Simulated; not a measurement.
In DFT-HSE06 with PAW potentials, BeO in the wurtzite structure (P6_3mc) relaxes to a = 2.686 Å, c = 4.359 Å. Be has 4 nearest neighbours from 1.64 Å (tetrahedral); O has 4 nearest neighbours from 1.64 Å (tetrahedral).

It is gapped at this level: 9.64 eV (direct). The valence maximum lies at Γ and the conduction minimum at Γ.

The bulk modulus is 228 GPa. Bader charges are Be +1.75, O -1.75 e.

For comparison, the measured gap corrected to a static lattice (the zero-point shift from lattice vibrations is taken out, so it is larger than the gap seen in experiment): gap (eV) 11.29 [Γ/Γ; as given in Anna Miglio, Véronique Brousseau-Couture, Emile Godbout et al., npj Computational Materials (2020), arXiv:2011.12765] against 9.64. The calculation is for a static lattice.

Symmetry was held in the HSE06 relaxation. The hybrid was solved on a coarse mesh, the path and, where they were found, the r²SCAN edge points; its band edges are the extreme levels among these.

Potentials: the earlier of the program's two PAW sets. The files were generated under PBE; for other functionals the program regenerates the frozen cores, and for LDA and PBEsol the local potential too.
